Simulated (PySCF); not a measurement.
# SO3 (sulfur trioxide): levels of theory compared

We compute a comparison of 6 runs (HF/STO-3G, HF/3-21G, BLYP/6-311+G**, SVWN5/6-311+G**, wB97M-V/6-311+G**, SCS-MP2/6-311+G**) of SO3 (sulfur trioxide). 

Program for the calculation: PySCF 2.14.0.

6 further runs of the same task are left out: 2 that didn't finish, 4 set aside as unsound or not needed.

**1. The molecule**

The species is SO3 (4 atoms), meant as a singlet with charge 0. SMILES: `O=S(=O)=O`. Geometry: relaxed at PBE0-D4/def2-TZVP.

Bond lengths: O1–S2 1.419 Å, S2–O3 1.419 Å, S2–O4 1.419 Å. Angles: O1–S2–O3 120.0°, O1–S2–O4 120.0°, O3–S2–O4 120.0°.

**2. A single-point energy at HF/STO-3G (run 1)**

File calc.py:

```python
from pyscf import gto, scf

molecule = gto.M(
    atom='''
O       -1.121570      -0.684610       0.536720
S        0.000010      -0.000030      -0.000040
O        1.308940      -0.327680       0.440460
O       -0.187380       1.012320      -0.977150
''',
    verbose=3,
    basis='sto-3g',
    spin=0,
    max_memory=1860,
)

myscf = scf.RHF(molecule)
myscf.conv_tol = 1e-10
myscf.kernel()
if not myscf.converged:
    myscf = myscf.newton().run(myscf.mo_coeff, myscf.mo_occ)

etot = myscf.e_tot
print(f'total energy: {etot:.8f} hartree')
```

Launch:

```bash
OMP_NUM_THREADS=1 python calc.py
```

Output:

```text
converged SCF energy = -614.233832881657
total energy: -614.23383288 hartree
```

It took 0.76 s on 1 thread of Arm Neoverse V1, shared host; peak memory 0.1 GiB.

**3. The energy at HF/3-21G (run 2)**

File input.xyz:

```xyz
4

O     -1.121570    -0.684610     0.536720
S      0.000010    -0.000030    -0.000040
O      1.308940    -0.327680     0.440460
O     -0.187380     1.012320    -0.977150
```

File job.py:

```python
from pyscf import gto, scf

mol = gto.M(
    atom='input.xyz',
    verbose=3,
    basis='3-21g',
    max_memory=1860,
)

calc0 = scf.RHF(mol)
calc0.conv_tol = 1e-10
calc0.kernel()
if not calc0.converged:
    calc0 = calc0.newton().run(calc0.mo_coeff, calc0.mo_occ)

energy = calc0.e_tot
print('E = %.10f Eh' % energy)
```

Launch:

```bash
OMP_NUM_THREADS=1 python job.py
```

Output:

```text
converged SCF energy = -618.553634471124
E = -618.5536344711 Eh
```

Run time: 0.76 s. Hardware: 1 thread of Arm Neoverse V1, shared host; peak memory 0.1 GiB.

Runs 3 to 4 aren't shown in full; the table further down has their settings and results.

**4. A single-point energy at wB97M-V/6-311+G(d,p) (run 5)**

File calc.py:

```python
from pyscf import gto, dft

mol = gto.Mole()
mol.atom = [
    ('O', (-1.121570, -0.684610, 0.536720)),
    ('S', (0.000010, -0.000030, -0.000040)),
    ('O', (1.308940, -0.327680, 0.440460)),
    ('O', (-0.187380, 1.012320, -0.977150)),
]
mol.basis = '6-311+g**'
mol.max_memory = 1860
mol.verbose = 4
mol.charge = 0
mol.build()

mf = dft.RKS(mol)
mf.xc = 'wb97m-v'
mf.grids.level = 5
mf.conv_tol = 1e-10
mf.nlcgrids.level = 1
mf.kernel()
if not mf.converged:
    mf = mf.newton().run(mf.mo_coeff, mf.mo_occ)

e_tot = mf.e_tot
print('E = %.10f Eh' % e_tot)
```

Launch:

```bash
OMP_NUM_THREADS=1 python calc.py
```

Output:

```text
PySCF version 2.14.0

[INPUT] num. atoms = 4
[INPUT] num. electrons = 40
[INPUT] charge = 0
[INPUT] spin (= nelec alpha-beta = 2S) = 0
[INPUT] symmetry False subgroup None
[INPUT] Mole.unit = angstrom
[INPUT] Symbol           X                Y                Z      unit          X                Y                Z       unit  Magmom
[INPUT]  1 O     -1.121570000000  -0.684610000000   0.536720000000 AA   -2.119460129528  -1.293725402138   1.014253805577 Bohr   0.0
[INPUT]  2 S      0.000010000000  -0.000030000000  -0.000040000000 AA    0.000018897261  -0.000056691784  -0.000075589045 Bohr   0.0
[INPUT]  3 O      1.308940000000  -0.327680000000   0.440460000000 AA    2.473538113488  -0.619225456497   0.832348768826 Bohr   0.0
[INPUT]  4 O     -0.187380000000   1.012320000000  -0.977150000000 AA   -0.354096881221   1.913007550420  -1.846545882619 Bohr   0.0

nuclear repulsion = 184.488954445874
number of shells = 44
number of NR pGTOs = 154
number of NR cGTOs = 96
basis = 6-311+g**
ecp = {}

******** <class 'pyscf.dft.rks.RKS'> ********
method = RKS
initial guess = minao
damping factor = 0
level_shift factor = 0
DIIS = <class 'pyscf.scf.diis.CDIIS'>
diis_start_cycle = 1
diis_space = 8
diis_damp = 0
SCF conv_tol = 1e-10
SCF conv_tol_grad = None
SCF max_cycles = 50
direct_scf = True
direct_scf_tol = 1e-13
XC library pyscf.dft.libxc version 7.0.0
    S. Lehtola, C. Steigemann, M. J.T. Oliveira, and M. A.L. Marques.,  SoftwareX 7, 1–5 (2018)
XC functionals = wb97m-v
radial grids:
    Treutler-Ahlrichs [JCP 102, 346 (1995); DOI:10.1063/1.469408] (M4) radial grids

becke partition: Becke, JCP 88, 2547 (1988); DOI:10.1063/1.454033
pruning grids: <function nwchem_prune>
grids dens level: 5
symmetrized grids: False
atomic radii adjust function: <function treutler_atomic_radii_adjust>
** Following is NLC and NLC Grids **
NLC functional = wb97m-v
radial grids:
    Treutler-Ahlrichs [JCP 102, 346 (1995); DOI:10.1063/1.469408] (M4) radial grids

becke partition: Becke, JCP 88, 2547 (1988); DOI:10.1063/1.454033
pruning grids: <function nwchem_prune>
grids dens level: 1
symmetrized grids: False
atomic radii adjust function: <function treutler_atomic_radii_adjust>
small_rho_cutoff = 0
Set gradient conv threshold to 1e-05
Initial guess from minao.
tot grids = 171984
tot grids = 21856
init E= -625.056830467452
  HOMO = -0.424830799813189  LUMO = -0.0908220369505156  gap/eV = 9.08884
cycle= 1 E= -623.505880952525  delta_E= 1.55  |g|=  1.2  |ddm|= 2.47
  HOMO = -0.389784146342705  LUMO = -0.0820560952483839  gap/eV = 8.37371
cycle= 2 E= -623.427714292617  delta_E= 0.0782  |g|= 1.46  |ddm|= 2.46
  HOMO = -0.465437380849239  LUMO = -0.0378681856120361  gap/eV = 11.63475
cycle= 3 E= -623.766842786504  delta_E= -0.339  |g|= 0.0357  |ddm|= 1.18
  HOMO = -0.45748360535255  LUMO = -0.0297359377340512  gap/eV = 11.63961
cycle= 4 E= -623.767061386483  delta_E= -0.000219  |g|= 0.0115  |ddm|= 0.0575
  HOMO = -0.460253794827205  LUMO = -0.031104827049894  gap/eV = 11.67774
cycle= 5 E= -623.767087225326  delta_E= -2.58e-05  |g|= 0.00212  |ddm|= 0.0116
  HOMO = -0.459901137962041  LUMO = -0.0308100930075487  gap/eV = 11.67616
cycle= 6 E= -623.767088536611  delta_E= -1.31e-06  |g|= 0.000455  |ddm|= 0.00297
  HOMO = -0.459960441614507  LUMO = -0.0308285518892215  gap/eV = 11.67727
cycle= 7 E= -623.767088633494  delta_E= -9.69e-08  |g|= 0.000102  |ddm|= 0.00125
  HOMO = -0.459976051004427  LUMO = -0.0308383956553118  gap/eV = 11.67743
cycle= 8 E= -623.767088639506  delta_E= -6.01e-09  |g|= 3.73e-05  |ddm|= 0.000453
  HOMO = -0.459976461097848  LUMO = -0.0308364983358979  gap/eV = 11.67749
cycle= 9 E= -623.767088639701  delta_E= -1.95e-10  |g|= 3.15e-05  |ddm|= 8.97e-05
  HOMO = -0.45997648545737  LUMO = -0.0308358212249964  gap/eV = 11.67751
cycle= 10 E= -623.767088639882  delta_E= -1.8e-10  |g|= 1.53e-06  |ddm|= 3.29e-05
  HOMO = -0.45997649338002  LUMO = -0.0308357730127786  gap/eV = 11.67751
cycle= 11 E= -623.76708863988  delta_E= 2.05e-12  |g|= 3.33e-07  |ddm|= 5.55e-06
  HOMO = -0.459976503956351  LUMO = -0.0308357514869128  gap/eV = 11.67751
Extra cycle  E= -623.767088639886  delta_E= -6.82e-12  |g|= 2.62e-07  |ddm|= 1.62e-06
converged SCF energy = -623.767088639886
E = -623.7670886399 Eh
```

Run time: 60 s. Hardware: 1 thread of Arm Neoverse V1, shared host; peak memory 0.53 GiB.

**5. The energy at SCS-MP2/6-311+G(d,p) (run 6)**

File job.py:

```python
from pyscf import gto, scf, mp

mol = gto.M(
    atom='O -1.121570 -0.684610 0.536720; S 0.000010 -0.000030 -0.000040; O 1.308940 -0.327680 0.440460; O -0.187380 1.012320 -0.977150',
    verbose=4,
    max_memory=1860,
    basis='6-311+g**',
)

mf = scf.RHF(mol)
mf.conv_tol = 1e-10
mf.kernel()
if not mf.converged:
    mf = mf.newton().run(mf.mo_coeff, mf.mo_occ)

pt = mp.MP2(mf, frozen=8).run()
energy = mf.e_tot + 1.2 * pt.e_corr_os + pt.e_corr_ss / 3
print(f'total energy: {energy:.8f} hartree')
```

Launch:

```bash
OMP_NUM_THREADS=1 python job.py
```

Output:

```text
PySCF version 2.14.0

[INPUT] num. atoms = 4
[INPUT] num. electrons = 40
[INPUT] charge = 0
[INPUT] spin (= nelec alpha-beta = 2S) = 0
[INPUT] symmetry False subgroup None
[INPUT] Mole.unit = angstrom
[INPUT] Symbol           X                Y                Z      unit          X                Y                Z       unit  Magmom
[INPUT]  1 O     -1.121570000000  -0.684610000000   0.536720000000 AA   -2.119460129528  -1.293725402138   1.014253805577 Bohr   0.0
[INPUT]  2 S      0.000010000000  -0.000030000000  -0.000040000000 AA    0.000018897261  -0.000056691784  -0.000075589045 Bohr   0.0
[INPUT]  3 O      1.308940000000  -0.327680000000   0.440460000000 AA    2.473538113488  -0.619225456497   0.832348768826 Bohr   0.0
[INPUT]  4 O     -0.187380000000   1.012320000000  -0.977150000000 AA   -0.354096881221   1.913007550420  -1.846545882619 Bohr   0.0

nuclear repulsion = 184.488954445874
number of shells = 44
number of NR pGTOs = 154
number of NR cGTOs = 96
basis = 6-311+g**
ecp = {}

******** <class 'pyscf.scf.hf.RHF'> ********
method = RHF
initial guess = minao
damping factor = 0
level_shift factor = 0
DIIS = <class 'pyscf.scf.diis.CDIIS'>
diis_start_cycle = 1
diis_space = 8
diis_damp = 0
SCF conv_tol = 1e-10
SCF conv_tol_grad = None
SCF max_cycles = 50
direct_scf = True
direct_scf_tol = 1e-13
Set gradient conv threshold to 1e-05
Initial guess from minao.
init E= -623.494334311318
  HOMO = -0.439558301413028  LUMO = -0.0459824930325207  gap/eV = 10.70974
cycle= 1 E= -621.875736269497  delta_E= 1.62  |g|= 0.993  |ddm|= 2.46
  HOMO = -0.517139979547795  LUMO = -0.0317443045519444  gap/eV = 13.20829
cycle= 2 E= -621.976175427296  delta_E= -0.1  |g|= 0.701  |ddm|= 1.47
  HOMO = -0.548026351249077  LUMO = 0.0146701876211749  gap/eV = 15.31175
cycle= 3 E= -622.056833035312  delta_E= -0.0807  |g|= 0.0539  |ddm|= 0.572
  HOMO = -0.535719884340845  LUMO = 0.0215229635101457  gap/eV = 15.16335
cycle= 4 E= -622.057490483963  delta_E= -0.000657  |g|= 0.0147  |ddm|= 0.0522
  HOMO = -0.539625265505941  LUMO = 0.0206024397151885  gap/eV = 15.24457
cycle= 5 E= -622.057565546832  delta_E= -7.51e-05  |g|= 0.00309  |ddm|= 0.0251
  HOMO = -0.540022894888472  LUMO = 0.0205765656202751  gap/eV = 15.25469
cycle= 6 E= -622.057569867857  delta_E= -4.32e-06  |g|= 0.000728  |ddm|= 0.0101
  HOMO = -0.540225834588229  LUMO = 0.0205818142684158  gap/eV = 15.26035
cycle= 7 E= -622.057570153884  delta_E= -2.86e-07  |g|= 0.000184  |ddm|= 0.00324
  HOMO = -0.540261312472984  LUMO = 0.0205895363124752  gap/eV = 15.26153
cycle= 8 E= -622.057570172489  delta_E= -1.86e-08  |g|= 3.23e-05  |ddm|= 0.000666
  HOMO = -0.540264759003943  LUMO = 0.0205906011205769  gap/eV = 15.26165
cycle= 9 E= -622.057570173024  delta_E= -5.35e-10  |g|= 4.35e-06  |ddm|= 0.000102
  HOMO = -0.540265033816993  LUMO = 0.0205903981391128  gap/eV = 15.26165
cycle= 10 E= -622.05757017303  delta_E= -6.14e-12  |g|= 2.69e-06  |ddm|= 6.77e-06
  HOMO = -0.540265091022954  LUMO = 0.020590379925399  gap/eV = 15.26165
Extra cycle  E= -622.05757017303  delta_E= -3.41e-13  |g|= 2.28e-06  |ddm|= 4.2e-06
converged SCF energy = -622.05757017303

******** <class 'pyscf.mp.mp2.RMP2'> ********
nocc = 12, nmo = 88
frozen orbitals 8
E(RMP2) = -622.808761877612  E_corr = -0.751191704582026
E(SCS-RMP2) = -622.77589746031  E_corr = -0.718327287280246
E_corr(same-spin) = -0.211272413328675
E_corr(oppo-spin) = -0.539919291253351
total energy: -622.77589746 hartree
```

It took 2.5 s on 1 thread of Arm Neoverse V1, shared host; peak memory 0.23 GiB.

**6. The series**

| run | level | integration grid | nlc grid | energy (Eh) | dipole moment (D) of the reference | HOMO energy (eV) | LUMO energy (eV) | wall time |
| --- | --- | --- | --- | --- | --- | --- | --- | --- |
| 1 | HF/STO-3G | – | – | -614.233833 | 0.00 | -9.57 | 4.20 | 0.76 s |
| 2 | HF/3-21G | – | – | -618.553634 | 0.00 | -14.79 | 0.37 | 0.76 s |
| 3 | BLYP/6-311+G** | 5 | – | -623.836787 | 0.00 | -8.22 | -3.59 | 13 s |
| 4 | SVWN5/6-311+G** | 5 | – | -620.932815 | 0.00 | -8.54 | -3.89 | 8.4 s |
| 5 | wB97M-V/6-311+G** | 5 | 1 | -623.767089 | 0.00 | -12.52 | -0.84 | 60 s |
| 6 | SCS-MP2/6-311+G** | – | – | -622.775897 | 0.00 | -14.70 | 0.56 | 2.5 s |

**7. Summary of results**

| quantity | value |
| --- | --- |
| run 6: total energy | -622.77590 Eh |
| run 6: dipole moment (Hartree–Fock density) | 0.00 D |
| run 6: HOMO energy (Hartree–Fock orbitals) | -14.70 eV |
| run 6: LUMO energy (Hartree–Fock orbitals) | 0.56 eV |
| run 6: HOMO–LUMO gap (Hartree–Fock orbitals) | 15.26 eV |
| run 6: correlation energy (8 core orbitals frozen) | -718.3 mEh |

Over runs 1, 2, 3, 4, 5 the HOMO–LUMO gap runs from 4.63 eV (BLYP/6-311+G**) to 15.16 eV (HF/3-21G). The two ends differ in method and basis. Totals of different functionals can't be ranked against each other. In run 1 the basis is minimal, so the values are rough. All runs together took 86 s, the longest 60 s.
